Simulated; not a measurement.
**Question.** W (bcc (W type), space group No. 229) is relaxed with DFT-r²SCAN with PAW potentials. What lattice parameters of the conventional cell result?

**Answer.** a = 3.169 Å.

Measured, for comparison: a (Å) 3.160 [static lattice; 0 K; as given in Daniel Mejia-Rodriguez, S. B. Trickey, Physical review. B. (2018), arXiv:1807.09216] against 3.169. The calculation is for a static lattice.

Space group Im-3m (bcc (W type)). Symmetry was held in the r²SCAN relaxation. No spin polarisation was allowed. Spin–orbit coupling is left out wherever it is not named.

Potentials: the earlier of the program's two PAW sets. The files were generated under PBE; for other functionals the program regenerates the frozen cores, and for LDA and PBEsol the local potential too.
